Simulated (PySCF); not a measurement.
# NO (nitric oxide) at UM06-2X/aug-cc-pVDZ

Aim: a geometry optimisation of NO (nitric oxide). The job is set up through a Python script.

Program for the calculation: PySCF 2.14.0.

2 further runs of the same task are left out: 2 that didn't finish.

**The experiment to reproduce.**

From NIST CCCBDB, for the gas: dipole moment 0.15 D.

The runs below are set against these values where they give the same quantity.

## Step 1: The molecule

The species is NO (2 atoms), meant as a doublet with charge 0. As SMILES, `[N]=O`. Geometry: relaxed at PBE0-D4/def2-TZVP. The run starts from this shape.

Bond lengths: N1–O2 1.140 Å.

## Step 2: A geometry optimisation at UM06-2X/aug-cc-pVDZ

calc.py

```python
from pyscf import gto, dft
from pyscf.geomopt.geometric_solver import kernel as optimise

system = gto.M(
    atom='N -0.483620 0.177030 -0.243990; O 0.483620 -0.177030 0.243990',
    spin=1,
    verbose=3,
    basis='aug-cc-pvdz',
    max_memory=1860,
)

mf = dft.UKS(system)
mf.xc = 'm06-2x'
mf.grids.level = 7
mf.conv_tol = 1e-10
converged, mol_eq = optimise(mf, maxsteps=60, convergence_set='GAU_TIGHT')
print('converged:', converged)
print(mol_eq.tostring())

mf.reset(mol_eq)
system = mol_eq
mf.kernel()
if not mf.converged:
    mf = mf.newton().run(mf.mo_coeff, mf.mo_occ)
e_final = mf.e_tot
print(f'total energy: {e_final:.8f} hartree')
```

Launch:

```
OMP_NUM_THREADS=1 python calc.py
```

Standard output:

```text
convergence_set           GAU_TIGHT
maxiter                   60
----------------------------------------------------------
Custom engine selected.
Bonds will be generated from interatomic distances less than 1.20 times sum of covalent radii
6 internal coordinates being used (instead of 6 Cartesians)
Internal coordinate system (atoms numbered from 1):
Distance 1-2
Translation-X 1-2
Translation-Y 1-2
Translation-Z 1-2
Rotation-A 1-2
Rotation-B 1-2
Rotation-C 1-2
> ===== Optimization Info: ====
> Job type: Energy minimization
> Maximum number of optimization cycles: 60
> Initial / maximum trust radius (Angstrom): 0.100 / 0.300
> Convergence Criteria:
> Will converge when all 5 criteria are reached:
>  |Delta-E| < 1.00e-06
>  RMS-Grad  < 1.00e-05
>  Max-Grad  < 1.50e-05
>  RMS-Disp  < 4.00e-05
>  Max-Disp  < 6.00e-05
> === End Optimization Info ===

Geometry optimization cycle 1
Cartesian coordinates (Angstrom)
 Atom        New coordinates             dX        dY        dZ
   N  -0.483620   0.177030  -0.243990    0.000000 -0.000000  0.000000
   O   0.483620  -0.177030   0.243990    0.000000  0.000000 -0.000000

WARN: Mole.unit (angstrom) is changed to Bohr

WARN: HOMO -0.100695131222047 >= LUMO -0.100695131222049

converged SCF energy = -129.866488631285  <S^2> = 0.75404859  2S+1 = 2.0040445
--------------- UKS_Scanner gradients ---------------
         x                y                z
0 N     0.0079156351    -0.0028962001     0.0039939149
1 O    -0.0079194736     0.0029006626    -0.0039914154
----------------------------------------------
cycle 1: E = -129.866488631  dE = -129.866  norm(grad) = 0.0131932
Step    0 : Gradient = 9.329e-03/9.331e-03 (rms/max) Energy = -129.8664886313
Hessian Eigenvalues: 5.00000e-02 5.00000e-02 5.00000e-02 ... 5.00000e-02 5.00000e-02 1.42015e+00

Geometry optimization cycle 2
Cartesian coordinates (Angstrom)
 Atom        New coordinates             dX        dY        dZ
   N  -0.485068   0.177532  -0.244726   -0.001448  0.000502 -0.000736
   O   0.485150  -0.177627   0.244673    0.001530 -0.000597  0.000683
converged SCF energy = -129.866522990949  <S^2> = 0.75410718  2S+1 = 2.004103
--------------- UKS_Scanner gradients ---------------
         x                y                z
0 N     0.0009905511    -0.0003610116     0.0005000441
1 O    -0.0009944367     0.0003656247    -0.0004972624
----------------------------------------------
cycle 2: E = -129.866522991  dE = -3.43597e-05  norm(grad) = 0.0016527
Step    1 : Displace = 1.738e-03/1.738e-03 (rms/max) Trust = 1.000e-01 (=) Grad = 1.169e-03/1.170e-03 (rms/max) E (change) = -129.8665229909 (-3.436e-05) Quality = 1.121
Hessian Eigenvalues: 4.99980e-02 5.00000e-02 5.00000e-02 ... 5.00000e-02 5.00000e-02 1.24228e+00

Geometry optimization cycle 3
Cartesian coordinates (Angstrom)
 Atom        New coordinates             dX        dY        dZ
   N  -0.485252   0.177561  -0.244822   -0.000184  0.000029 -0.000097
   O   0.485427  -0.177767   0.244702    0.000278 -0.000140  0.000029
converged SCF energy = -129.866523547634  <S^2> = 0.75411532  2S+1 = 2.0041111
--------------- UKS_Scanner gradients ---------------
         x                y                z
0 N     0.0000123030    -0.0000028772     0.0000066481
1 O    -0.0000161941     0.0000075168    -0.0000038331
----------------------------------------------
cycle 3: E = -129.866523548  dE = -5.56685e-07  norm(grad) = 2.31794e-05
Step    2 : Displace = 2.489e-04/2.489e-04 (rms/max) Trust = 1.414e-01 (+) Grad = 1.639e-05/1.826e-05 (rms/max) E (change) = -129.8665235476 (-5.567e-07) Quality = 1.011
Hessian Eigenvalues: 4.98732e-02 5.00000e-02 5.00000e-02 ... 5.00000e-02 5.00000e-02 1.22689e+00

Geometry optimization cycle 4
Cartesian coordinates (Angstrom)
 Atom        New coordinates             dX        dY        dZ
   N  -0.485230   0.177518  -0.244816    0.000022 -0.000043  0.000006
   O   0.485489  -0.177824   0.244636    0.000062 -0.000057 -0.000067
converged SCF energy = -129.866523548535  <S^2> = 0.75411581  2S+1 = 2.0041116
--------------- UKS_Scanner gradients ---------------
         x                y                z
0 N    -0.0000031044     0.0000027880    -0.0000004621
1 O    -0.0000007912     0.0000018604     0.0000032755
----------------------------------------------
cycle 4: E = -129.866523549  dE = -9.00258e-10  norm(grad) = 5.69555e-06
Step    3 : Displace = 3.752e-06/3.752e-06 (rms/max) Trust = 2.000e-01 (+) Grad = 4.027e-06/4.198e-06 (rms/max) E (change) = -129.8665235485 (-9.003e-10) Quality = 1.274
Hessian Eigenvalues: 4.98732e-02 5.00000e-02 5.00000e-02 ... 5.00000e-02 5.00000e-02 1.22689e+00
Converged! =D

converged: True
N          -0.48523026        0.17751807       -0.24481645
O           0.48548941       -0.17782416        0.24463556

WARN: HOMO -0.101750588841334 >= LUMO -0.101750588841335

converged SCF energy = -129.866523547663  <S^2> = 0.75411587  2S+1 = 2.0041116
total energy: -129.86652355 hartree
```

Wall time 75 s (1 thread of Arm Neoverse V1, shared host); peak memory 0.53 GiB.

The path in brief:

```csv
step,energy from the first frame kept (eV),largest force (eV/Å)
0,0.0000,0.4798
1,-0.0009,0.0602
2,-0.0010,0.0009
3,-0.0010,0.0002
```

After the run. Bond lengths: N1–O2 1.144 Å.

## Step 3: Results

Level: UM06-2X/aug-cc-pVDZ.

| quantity | value |
| --- | --- |
| total energy at the end | -129.86652 Eh |
| dipole moment | 0.12 D |
| HOMO energy (highest over α and β) | -7.86 eV |
| LUMO energy (lowest over α and β) | -1.39 eV |
| bond length | 1.144 Å |
| ⟨S²⟩ | 0.754 |

In words: At the final geometry: Bond lengths: N1–O2 1.144 Å. The optimisation took 3 steps and changed the energy by -0.001 eV. The measured dipole moment is 0.15 D (NIST CCCBDB); the computed value is 0.03 D (21 %) too low.
